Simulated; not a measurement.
**Al$_{4}$C$_{3}$, first-principles data**

Al₄C₃:
```
Al4C3
1.0
    1.66857     0.96335     8.31584
   -1.66857     0.96335     8.31584
    0.00000    -1.92670     8.31584
Al C
4 3
Direct
  0.86987   0.86987   0.86987
  0.13013   0.13013   0.13013
  0.70652   0.70652   0.70652
  0.29348   0.29348   0.29348
  0.78325   0.78325   0.78325
  0.21675   0.21675   0.21675
  0.00000   0.00000   0.00000
```

Space group R-3m (No. 166); conventional cell a = 3.3371 Å, b = 3.3371 Å, c = 24.9475 Å, α = 90.00°, β = 90.00°, γ = 120.00°.

Method: plane-wave PAW r²SCAN. The cell and atoms are relaxed at this level. Other levels are named where they apply.

### Cell and energy

```yaml
volume_per_atom: 11.46 Å³
density: 2.98 g/cm³
Formation energy from the elements (no fitted shifts): -0.22 eV/atom
```

### Electronic structure

```yaml
band_gap: 1.71 eV (indirect)
valence_band_maximum: at Γ
conduction_band_minimum: at L (3 equivalent valleys)
smallest_direct_gap_on_the_standard_path: 2.40 eV
electron_effective_mass: 0.19, 0.45, 0.89 mₑ (principal values)
Hole effective mass, band 1 of 2 at the edge: 4.3 along x, 3.9 along z (mₑ)
Hole effective mass, band 2 of 2 at the edge: 0.28 along x, 3.9 along z (mₑ)
HSE06 gap on the r²SCAN cell: 2.16 eV
```

### Mechanics

```yaml
Bulk modulus (Birch–Murnaghan fit): 171 GPa
Pressure derivative B′: 3.8
```

Measured values beside these (the calculation is for a static lattice, so differences also hold thermal and zero-point effects unless the basis says static lattice):

| quantity | measured | r²SCAN | basis and source |
|---|---|---|---|
| ΔH_f (eV/atom) | -0.32 | -0.22 | room temperature; 298 K; as given in Amanda Wang, Ryan Kingsbury, Matthew McDermott et al., Scientific Reports (2021), doi:10.1038/s41598-021-94550-5 |

The first step of the workflow began from a Materials Project structure, measured or hypothetical; the Crystallography Open Database files this formula in space group No. 166, but the cells were not matched. Its standing as an ambient phase is unchecked. The r²SCAN relaxation kept the symmetry of its start; its stability against distortions is not shown here. The references are the lowest solids computed at this level, not always the standard phases.

Potentials: the later of the program's two PAW sets.
